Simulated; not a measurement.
**H₂S (triplet): correlated methods under varied settings at distance H1–H2 along a hydrogen transfer = 0.859 Å**

What do other methods and options give for H₂S (triplet) at this geometry, and how long do they take?

Program: an electronic-structure code, Gaussian basis. Level of theory: the settings change from run to run. These are calculated values, not measurements.

7 further runs of the same task are left out: 7 that didn't finish.

### Step 1. The system

The geometry derives from fragments relaxed apart (PBE0/def2-TZVP) and kept rigid, so it is no stationary point. A hydrogen atom is moved between rigid fragments.

3 atoms, charge 0, spin multiplicity 3.

Atoms are counted from 1 here; the program's logs count them from 0.

Bond lengths: H2–S3 1.533 Å.

Geometry (Å):

```
H     0.00000    0.00000   -1.08367
H     0.00000    0.00000   -0.22467
S     0.00000    0.00000    1.30833
```

### Step 2. CCSDT on ROHF/cc-pVDZ

in.yaml reads:

```yaml
crystal:
  periodic: [false, false, false]
  atoms:
    - {symbol: H, position_ang: [0.000000, 0.000000, -1.083667]}
    - {symbol: H, position_ang: [0.000000, 0.000000, -0.224667]}
    - {symbol: S, position_ang: [0.000000, 0.000000, 1.308333]}
basis:
  gaussian: {orbitals: cc-pVDZ}
magnetization: {spin_polarized: false, initial_magnetization: 2}
correlation: {method: ccsdt, electrons: outside_noble_gas}
scf: {lower_state_search: off}
```

Command:

```bash
dft run in.yaml --threads 1 --pin off --events-out ev --progress --plain --max-ram 2393MiB
```

Log, shortened:

```text
Functional definition: HF
  name "HF"
  cite "Fock, Z. Phys. 61, 126 (1930) doi:10.1007/BF01340294"
  parent pbe
[...]
475 factors; integrals over basis functions are off by at most 2.4e-7 eV
[...]
mean field -10845.57404001 eV, -398.5674945761 hartree, gradient 2.5e-6 eV, S^2 2.000000; 0 other end points of the search recorded, 0 dependent functions left out
5 core orbitals not correlated: weight in the atoms' cores, before any rotation towards them, 1.000 or more for the frozen orbitals, at most 0.000 for the correlated occupied ones
reference -10845.57404001 eV, -398.5674945761 hartree; 5, 3 occupied and 18, 20 virtual orbitals, 475 factors
second order -3.48660477 eV of doubles, -0.14728243 eV of singles
cycle   1  -4.14832338 eV  change   -5.1e-1 eV  update   5.2e-2
[...]
cycle  12  -4.39723507 eV  change   -8.1e-7 eV  update   8.2e-7
Total energy: -10849.97127508 eV, -398.7290899845 hartree
Checks for a lower state left out: stability, starts, cluster_reference, orbital_swaps, neighbouring_geometries, increment
```

Wall time 1 s (1 thread of Intel Xeon Platinum 8488C, shared host).

From the report: correlation -4.3972 eV; T1 0.022; largest double amplitude 0.07.

### Step 3. CASCI(8,5)/6-31G

in.yaml, as its differences from that of step 2:

```diff
@@ -7,5 +7,5 @@
 basis:
-  gaussian: {orbitals: cc-pVDZ}
+  gaussian: {orbitals: 6-31G, fitting: {mean_field: def2-universal-jkfit}}
 magnetization: {spin_polarized: false, initial_magnetization: 2}
-correlation: {method: ccsdt, electrons: outside_noble_gas}
+correlation: {active_space: {window: {electrons: 8, orbitals: 5}, fixed_orbitals: true}}
 scf: {lower_state_search: off}
```

The command is unchanged.

Log:

```text
Functional definition: HF
  name "HF"
  cite "Fock, Z. Phys. 61, 126 (1930) doi:10.1007/BF01340294"
  parent pbe
  exchange = exact_x
  correlation = 0
these checks for a lower state are left out or cut short: stability, starts, cluster_reference, orbital_swaps, neighbouring_geometries, increment
164 factors; integrals over basis functions are off by at most 5.7e-2 eV
mean field evaluation 1: about -10844.3383 eV, gradient 7.1e0 eV
mean field evaluation 2: about -10844.6542 eV, gradient 1.3e0 eV
mean field evaluation 4: about -10844.6887 eV, gradient 3.8e-1 eV
mean field evaluation 8: about -10844.6934 eV, gradient 1.7e-6 eV
mean field -10844.69342958 eV, -398.5351327397 hartree, gradient 1.7e-6 eV, S^2 2.000000; 0 other end points of the search recorded, 0 dependent functions left out
reference -10844.69342958 eV, -398.5351327397 hartree; 10, 8 occupied and 7, 9 virtual orbitals, 164 factors
state -10844.69342958 eV, -398.5351327397 hartree
Total energy: -10844.69342958 eV, -398.5351327397 hartree
Checks for a lower state left out: stability, starts, cluster_reference, orbital_swaps, neighbouring_geometries, increment
```

Wall time 0.06 s (1 thread of Intel Xeon Platinum 8488C, shared host).

From the report: 6 determinants; active occupations 2.00, 2.00, 2.00, 1.00, 1.00. With so small a space the active step adds no correlation: the energy is the mean field's.

### Step 4. CCSDT on ROHF/6-31++G**

in.yaml reads:

```yaml
crystal:
  periodic: [false, false, false]
  atoms:
    - {symbol: H, position_ang: [0.000000, 0.000000, -1.083667]}
    - {symbol: H, position_ang: [0.000000, 0.000000, -0.224667]}
    - {symbol: S, position_ang: [0.000000, 0.000000, 1.308333]}
basis:
  gaussian: {orbitals: "6-31++G**"}
magnetization: {spin_polarized: false, initial_magnetization: 2}
correlation: {method: ccsdt, electrons: outside_noble_gas}
```

Same command.

Log, shortened:

```text
Functional definition: HF
  name "HF"
  cite "Fock, Z. Phys. 61, 126 (1930) doi:10.1007/BF01340294"
  parent pbe
[...]
515 factors; integrals over basis functions are off by at most 2.2e-7 eV
[...]
mean field -10845.05318238 eV, -398.5483534114 hartree, gradient 2.2e-6 eV, S^2 2.000000; 8 other end points of the search recorded, 0 dependent functions left out
[...]
determinant -10845.05318238 eV, -398.5483534114 hartree, with singles and doubles -10849.13300834 eV, -398.6982842502 hartree
determinant -10844.01629696 eV, -398.5102485752 hartree, with singles and doubles -10847.94465842 eV, -398.6546131959 hartree
5 core orbitals not correlated: weight in the atoms' cores, before any rotation towards them, 1.000 or more for the frozen orbitals, at most 0.000 for the correlated occupied ones
reference -10845.05318238 eV, -398.5483534114 hartree; 5, 3 occupied and 25, 27 virtual orbitals, 515 factors
second order -3.27630647 eV of doubles, -0.14545674 eV of singles
cycle   1  -3.90392130 eV  change   -4.8e-1 eV  update   5.2e-2
[...]
cycle  15  -4.15866752 eV  change    4.5e-7 eV  update   1.9e-7
Total energy: -10849.21184990 eV, -398.7011816238 hartree
```

Run time: 2.5 s. Hardware: 1 thread of Intel Xeon Platinum 8488C, shared host.

From the report: correlation -4.1587 eV; T1 0.023; largest double amplitude 0.08.

### Step 5. CCSDT(Q)/B/6-31G

in.yaml, as its differences from that of step 4:

```diff
@@ -7,4 +7,6 @@
 basis:
-  gaussian: {orbitals: "6-31++G**"}
+  gaussian: {orbitals: 6-31G}
 magnetization: {spin_polarized: false, initial_magnetization: 2}
-correlation: {method: ccsdt, electrons: outside_noble_gas}
+hamiltonian: {xc: {name: r2SCAN}}
+correlation: {method: ccsdt_q_b, electrons: all}
+scf: {omitted_lower_state_checks: [cluster_reference]}
```

Same command.

Log, shortened:

```text
Functional definition: r2SCAN
  name "r2SCAN"
  cite "Furness, Kaplan, Ning, Perdew & Sun, J. Phys. Chem. Lett. 11, 8208 (2020) doi:10.1021/acs.jpclett.0c02405"
  cite "Furness, Kaplan, Ning, Perdew & Sun, J. Phys. Chem. Lett. 11, 9248 (2020) doi:10.1021/acs.jpclett.0c03077"
  parent r2scan
[...]
324 factors; integrals over basis functions are off by at most 5.6e-8 eV
[...]
mean field -10862.52669888 eV, -399.1904932986 hartree, gradient 1.8e-6 eV, S^2 2.000000; 7 other end points of the search recorded, 0 dependent functions left out
reference -10844.56236465 eV, -398.5303161924 hartree; 10, 8 occupied and 7, 9 virtual orbitals, 324 factors
second order -1.30552417 eV of doubles, -0.20490947 eV of singles
cycle   1  -1.76062432 eV  change   -2.5e-1 eV  update   4.2e-2
[...]
cycle  10  -1.89521375 eV  change   -9.6e-8 eV  update   1.6e-6
perturbative correction -0.00026029 eV, -0.0000095653 hartree
Total energy: -10846.45783869 eV, -398.5999735786 hartree
Checks for a lower state left out: cluster_reference
```

It took 7.5 s on 1 thread of Intel Xeon Platinum 8488C, shared host; peak memory 0.31 GiB.

From the report: correlation -1.8955 eV; T1 0.016; largest double amplitude 0.08. The orbitals are Kohn-Sham ones, so correlation energy and T1 don't compare with those on Hartree-Fock orbitals.

### Step 6. MRCISD+Q(4,4)/cc-pVDZ

in.yaml reads:

```yaml
crystal:
  periodic: [false, false, false]
  atoms:
    - {symbol: H, position_ang: [0.000000, 0.000000, -1.083667]}
    - {symbol: H, position_ang: [0.000000, 0.000000, -0.224667]}
    - {symbol: S, position_ang: [0.000000, 0.000000, 1.308333]}
basis:
  gaussian: {orbitals: cc-pVDZ}
magnetization: {spin_polarized: false, initial_magnetization: 2}
correlation: {method: fic_mrcisd_q, electrons: valence, active_space: {window: {electrons: 4, orbitals: 4}}}
```

The command is unchanged.

Log, shortened:

```text
Functional definition: HF
  name "HF"
  cite "Fock, Z. Phys. 61, 126 (1930) doi:10.1007/BF01340294"
  parent pbe
[...]
278 factors; integrals over basis functions are off by at most 1.3e-3 eV
[...]
mean field -10845.57402945 eV, -398.5674941880 hartree, gradient 2.5e-6 eV, S^2 2.000000; 8 other end points of the search recorded, 0 dependent functions left out
reference -10845.57402945 eV, -398.5674941880 hartree; 10, 8 occupied and 18, 20 virtual orbitals, 278 factors
state -10846.24800167 eV, -398.5922622104 hartree
contracted CI cycle   1: correlation 0.00000000 eV, 0.0000000000 hartree, residual 1.47e1 eV
contracted CI cycle   2: correlation -3.43953783 eV, -0.1264006840 hartree, residual 2.19e0 eV
contracted CI cycle   3: correlation -3.51736105 eV, -0.1292606344 hartree, residual 5.13e-1 eV
contracted CI cycle   4: correlation -3.52163309 eV, -0.1294176290 hartree, residual 1.32e-1 eV
[...]
contracted CI cycle   6: correlation -3.92060215 eV, -0.1440794714 hartree, residual 2.19e-2 eV
contracted CI cycle   7: correlation -3.92061352 eV, -0.1440798894 hartree, residual 8.43e-3 eV
contracted CI cycle   8: correlation -3.92061502 eV, -0.1440799444 hartree, residual 2.45e-3 eV
contracted CI cycle   9: correlation -3.92061514 eV, -0.1440799489 hartree, residual 8.03e-4 eV
contracted CI cycle  10: correlation -3.92061516 eV, -0.1440799495 hartree, residual 2.94e-4 eV
state -10845.77801599 eV, -398.5749905552 hartree; corrected -10849.99074475 eV, -398.7298054817 hartree
state -10845.77801599 eV, -398.5749905552 hartree; corrected -10849.99074475 eV, -398.7298054817 hartree
the orbitals are reached from a further start. From the first start the search ends at -10846.24799811 eV, -398.5922620798 hartree
WARN: the results are in doubt because another end's mean lies 0.470 eV lower, and its corrected mean 0.001 eV higher
Total energy: -10849.99074475 eV, -398.7298054817 hartree
In doubt: another end's mean lies 0.470 eV lower, and its corrected mean 0.001 eV higher
```

Run time: 1 s. Hardware: 1 thread of Intel Xeon Platinum 8488C, shared host.

From the report: 36 determinants; active occupations 1.99, 1.00, 1.00, 0.01. The program marks this result as in doubt; its last lines say why.

### Step 7. MRCISD+Q(relaxed)(6,6)/6-31G

in.yaml reads:

```yaml
crystal:
  periodic: [false, false, false]
  atoms:
    - {symbol: H, position_ang: [0.000000, 0.000000, -1.083667]}
    - {symbol: H, position_ang: [0.000000, 0.000000, -0.224667]}
    - {symbol: S, position_ang: [0.000000, 0.000000, 1.308333]}
basis:
  gaussian: {orbitals: 6-31G}
magnetization: {spin_polarized: false, initial_magnetization: 2}
correlation: {method: fic_mrcisd_q_relaxed, electrons: outside_noble_gas, active_space: {window: {electrons: 6, orbitals: 6}, states: [{multiplicity: 3, weights: [0.5, 1, 1, 1]}]}}
```

Launched as before.

Log:

```text
Functional definition: HF
  name "HF"
  cite "Fock, Z. Phys. 61, 126 (1930) doi:10.1007/BF01340294"
  parent pbe
  exchange = exact_x
  correlation = 0
324 factors; integrals over basis functions are off by at most 5.6e-8 eV
mean field evaluation 1: about -10844.3368 eV, gradient 7.1e0 eV
mean field evaluation 2: about -10844.3379 eV, gradient 7.1e0 eV
mean field evaluation 4: about -10844.6784 eV, gradient 5.9e-1 eV
mean field evaluation 8: about -10844.6937 eV, gradient 3.2e-2 eV
mean field evaluation 16: about -10844.6938 eV, gradient 1.3e-5 eV
mean field evaluation 32: about -10844.5989 eV, gradient 2.8e0 eV
mean field -10844.69375910 eV, -398.5351448494 hartree, gradient 1.3e-6 eV, S^2 2.000000; 8 other end points of the search recorded, 0 dependent functions left out
reference -10844.69375910 eV, -398.5351448494 hartree; 10, 8 occupied and 7, 9 virtual orbitals, 324 factors
state -10845.41579722 eV, -398.5616792610 hartree
state -10845.40399964 eV, -398.5612457079 hartree
state -10844.12791380 eV, -398.5143504182 hartree
state -10838.39823238 eV, -398.3037885096 hartree
contracted CI cycle   1: correlation 0.00000000 eV, 0.0000000000 hartree, residual 6.79e0 eV
contracted CI cycle   2: correlation -0.89727380 eV, -0.0329742038 hartree, residual 1.37e0 eV
contracted CI cycle   3: correlation -0.94113084 eV, -0.0345859205 hartree, residual 3.98e-1 eV
contracted CI cycle   4: correlation -0.94518374 eV, -0.0347348617 hartree, residual 1.39e-1 eV
contracted CI cycle   5: correlation -0.94564767 eV, -0.0347519109 hartree, residual 4.09e-2 eV
contracted CI cycle   6: correlation -0.94568575 eV, -0.0347533101 hartree, residual 1.18e-2 eV
contracted CI cycle   7: correlation -0.94568853 eV, -0.0347534125 hartree, residual 4.21e-3 eV
contracted CI cycle   8: correlation -0.94568885 eV, -0.0347534242 hartree, residual 1.47e-3 eV
contracted CI cycle   9: correlation -0.94568889 eV, -0.0347534258 hartree, residual 4.48e-4 eV
state -10845.41579722 eV, -398.5616792610 hartree; corrected -10846.38234984 eV, -398.5971994145 hartree
contracted CI cycle   1: correlation 0.00000000 eV, 0.0000000000 hartree, residual 6.79e0 eV
contracted CI cycle   2: correlation -0.90745457 eV, -0.0333483405 hartree, residual 1.38e0 eV
contracted CI cycle   3: correlation -0.95244226 eV, -0.0350016073 hartree, residual 4.07e-1 eV
contracted CI cycle   4: correlation -0.95672300 eV, -0.0351589216 hartree, residual 1.43e-1 eV
contracted CI cycle   5: correlation -0.95721360 eV, -0.0351769508 hartree, residual 4.15e-2 eV
contracted CI cycle   6: correlation -0.95725308 eV, -0.0351784018 hartree, residual 1.19e-2 eV
contracted CI cycle   7: correlation -0.95725593 eV, -0.0351785066 hartree, residual 4.18e-3 eV
contracted CI cycle   8: correlation -0.95725624 eV, -0.0351785178 hartree, residual 1.50e-3 eV
contracted CI cycle   9: correlation -0.95725628 eV, -0.0351785194 hartree, residual 4.56e-4 eV
state -10845.40399964 eV, -398.5612457079 hartree; corrected -10846.38317509 eV, -398.5972297419 hartree
contracted CI cycle   1: correlation 0.00000000 eV, 0.0000000000 hartree, residual 6.50e0 eV
contracted CI cycle   2: correlation -0.80534095 eV, -0.0295957339 hartree, residual 1.26e0 eV
contracted CI cycle   3: correlation -0.83959931 eV, -0.0308547056 hartree, residual 3.56e-1 eV
contracted CI cycle   4: correlation -0.84267291 eV, -0.0309676583 hartree, residual 1.33e-1 eV
contracted CI cycle   5: correlation -0.84297573 eV, -0.0309787867 hartree, residual 5.56e-2 eV
contracted CI cycle   6: correlation -0.84303693 eV, -0.0309810359 hartree, residual 2.09e-2 eV
contracted CI cycle   7: correlation -0.84304431 eV, -0.0309813069 hartree, residual 6.08e-3 eV
contracted CI cycle   8: correlation -0.84304501 eV, -0.0309813328 hartree, residual 1.83e-3 eV
contracted CI cycle   9: correlation -0.84304508 eV, -0.0309813354 hartree, residual 5.59e-4 eV
state -10844.12791380 eV, -398.5143504182 hartree; corrected -10844.98710002 eV, -398.5459249295 hartree
contracted CI cycle   1: correlation 0.00000000 eV, 0.0000000000 hartree, residual 6.94e0 eV
contracted CI cycle   2: correlation -1.14489898 eV, -0.0420742614 hartree, residual 1.64e0 eV
contracted CI cycle   3: correlation -1.24270237 eV, -0.0456684698 hartree, residual 9.37e-1 eV
contracted CI cycle   4: correlation -1.24892015 eV, -0.0458969690 hartree, residual 4.37e-1 eV
contracted CI cycle   5: correlation -1.24350652 eV, -0.0456980217 hartree, residual 1.46e0 eV
contracted CI cycle   6: correlation -1.25503513 eV, -0.0461216902 hartree, residual 1.71e-1 eV
contracted CI cycle   7: correlation -1.25562075 eV, -0.0461432114 hartree, residual 6.92e-2 eV
contracted CI cycle   8: correlation -1.25573949 eV, -0.0461475751 hartree, residual 2.47e-2 eV
contracted CI cycle   9: correlation -1.25575489 eV, -0.0461481411 hartree, residual 8.92e-3 eV
contracted CI cycle  10: correlation -1.25575695 eV, -0.0461482168 hartree, residual 3.67e-3 eV
contracted CI cycle  11: correlation -1.25575725 eV, -0.0461482279 hartree, residual 1.73e-3 eV
contracted CI cycle  12: correlation -1.25575731 eV, -0.0461482299 hartree, residual 7.44e-4 eV
state -10838.39823238 eV, -398.3037885096 hartree; corrected -10839.71978703 eV, -398.3523547475 hartree
Total energy: -10844.08035345 eV, -398.5126026075 hartree
```

It took 2.1 s on 1 thread of Intel Xeon Platinum 8488C, shared host.

From the report: 96 determinants; active occupations (of the averaged states) 1.75, 1.44, 1.43, 1.29, 0.10, 0.01.

### Step 8. CCSD(T)/aug-cc-pVDZ

in.yaml reads:

```yaml
crystal:
  periodic: [false, false, false]
  atoms:
    - {symbol: H, position_ang: [0.000000, 0.000000, -1.083667]}
    - {symbol: H, position_ang: [0.000000, 0.000000, -0.224667]}
    - {symbol: S, position_ang: [0.000000, 0.000000, 1.308333]}
basis:
  gaussian: {orbitals: aug-cc-pVDZ}
magnetization: {spin_polarized: true, initial_magnetization: 2}
hamiltonian: {xc: {name: B3LYP}}
correlation: {method: ccsd_t, electrons: outside_noble_gas}
accuracy: high
output: {forces: true}
```

Launched as before.

Log, shortened:

```text
Functional definition: B3LYP
  name "B3LYP"
  cite "Stephens, Devlin, Chabalowski & Frisch, J. Phys. Chem. 98, 11623 (1994) doi:10.1021/j100096a001"
  cite "Becke, Phys. Rev. A 38, 3098 (1988) doi:10.1103/PhysRevA.38.3098"
  cite "Lee, Yang & Parr, Phys. Rev. B 37, 785 (1988) doi:10.1103/PhysRevB.37.785"
  cite "Vosko, Wilk & Nusair, Can. J. Phys. 58, 1200 (1980) doi:10.1139/p80-159"
[...]
749 factors; integrals over basis functions are off by at most 4.0e-9 eV
[...]
mean field -10864.98401995 eV, -399.2807981825 hartree, gradient 6.9e-8 eV, S^2 2.008075; 2 other end points of the search recorded, 0 dependent functions left out
5 core orbitals not correlated: weight in the atoms' cores, before any rotation towards them, 1.000 or more for the frozen orbitals, at most 0.000 for the correlated occupied ones
reference -10845.71115863 eV, -398.5725335925 hartree; 5, 3 occupied and 35, 37 virtual orbitals, 749 factors
second order -3.74743607 eV of doubles, -0.12192150 eV of singles
cycle   1  -4.33114074 eV  change   -4.6e-1 eV  update   4.6e-2
[...]
cycle  21  -4.48994662 eV  change  -1.9e-10 eV  update  4.8e-10
perturbative correction -0.11015539 eV, -0.0040481358 hartree
[...]
Total energy: -10850.31126063 eV, -398.7415842232 hartree
Atom 0 at     0.000000     0.000000    -1.083667 Å, force    -0.000000    -0.000000    -0.284840 eV/Å
Atom 1 at     0.000000     0.000000    -0.224667 Å, force     0.000000    -0.000000    -1.779102 eV/Å
Atom 2 at     0.000000     0.000000     1.308333 Å, force    -0.000000     0.000000     2.063942 eV/Å
Dipole moment:     0.000000     0.000000    -0.106441 e Å
```

Wall time 7 s (1 thread of Intel Xeon Platinum 8488C, shared host).

From the report: ⟨S²⟩ of the determinant 2.008 (pure triplet: 2.00); correlation -4.6001 eV; T1 0.012; largest double amplitude 0.05. The orbitals are Kohn-Sham ones, so correlation energy and T1 don't compare with those on Hartree-Fock orbitals.

### Step 9. CCSDTQ on ROHF/6-31G

in.yaml reads:

```yaml
crystal:
  periodic: [false, false, false]
  atoms:
    - {symbol: H, position_ang: [0.000000, 0.000000, -1.083667]}
    - {symbol: H, position_ang: [0.000000, 0.000000, -0.224667]}
    - {symbol: S, position_ang: [0.000000, 0.000000, 1.308333]}
basis:
  gaussian: {orbitals: 6-31G}
magnetization: {spin_polarized: false, initial_magnetization: 2}
correlation: {method: ccsdtq, electrons: outside_noble_gas}
accuracy: high
scf: {lower_state_search: off}
```

Same command.

Log, shortened:

```text
Functional definition: HF
  name "HF"
  cite "Fock, Z. Phys. 61, 126 (1930) doi:10.1007/BF01340294"
  parent pbe
[...]
332 factors; integrals over basis functions are off by at most 3.6e-9 eV
[...]
mean field -10844.69375911 eV, -398.5351448499 hartree, gradient 1.7e-8 eV, S^2 2.000000; 0 other end points of the search recorded, 0 dependent functions left out
5 core orbitals not correlated: weight in the atoms' cores, before any rotation towards them, 1.000 or more for the frozen orbitals, at most 0.000 for the correlated occupied ones
reference -10844.69375911 eV, -398.5351448499 hartree; 5, 3 occupied and 7, 9 virtual orbitals, 332 factors
second order -1.16935746 eV of doubles, -0.09142714 eV of singles
cycle   1  -1.53473380 eV  change   -2.7e-1 eV  update   4.5e-2
[...]
cycle  20  -1.69091132 eV  change  -2.8e-10 eV  update  3.5e-10
Total energy: -10846.38467043 eV, -398.5972846947 hartree
Checks for a lower state left out: stability, starts, cluster_reference, orbital_swaps, neighbouring_geometries, increment
```

It took 18 s on 1 thread of Intel Xeon Platinum 8488C, shared host; peak memory 0.32 GiB.

From the report: correlation -1.6909 eV; T1 0.024; largest double amplitude 0.08.

### Step 10. The runs in one table

Where basis and cores are those of an earlier FCI/6-31G run (-10846.3848 eV), and the state is the same kind, the miss against it is given. † marks a result that the program doubts.

| level | correlated | functions | energy (eV) | from FCI (meV) | time |
| --- | --- | --- | --- | --- | --- |
| CCSDT on ROHF/cc-pVDZ | outside noble gas | 28 | -10849.9713 |  | 1 s |
| CASCI(8,5)/6-31G |  | 17 | -10844.6934 | 1691.3 | 0.06 s |
| CCSDT on ROHF/6-31++G** | outside noble gas | 35 | -10849.2118 |  | 2.5 s |
| CCSDT(Q)/B/6-31G (on r2SCAN orbitals) | all | 17 | -10846.4578 |  | 7.5 s |
| MRCISD+Q(4,4)/cc-pVDZ † | valence | 28 | -10849.9907 |  | 1 s |
| MRCISD+Q(relaxed)(6,6)/6-31G (mean of several states) | outside noble gas | 17 | -10844.0804 |  | 2.1 s |
| CCSD(T)/aug-cc-pVDZ (on B3LYP orbitals) | outside noble gas | 45 | -10850.3113 |  | 7 s |
| CCSDTQ on ROHF/6-31G | outside noble gas | 17 | -10846.3847 | 0.1 | 18 s |

### Step 11. Outcome

```
quantity                       value
    runs                           8
quickest    CASCI(8,5)/6-31G, 0.06 s
 slowest  CCSDTQ on ROHF/6-31G, 18 s
```

**Reading.** Total energies in different bases, with other cores or another treatment of relativity can't be set against each other. CCSDTQ on ROHF/6-31G took 292 times as long as CASCI(8,5)/6-31G; the jobs differ in more than the method. Hartree-Fock, CASSCF and CASCI lack dynamic correlation by design.
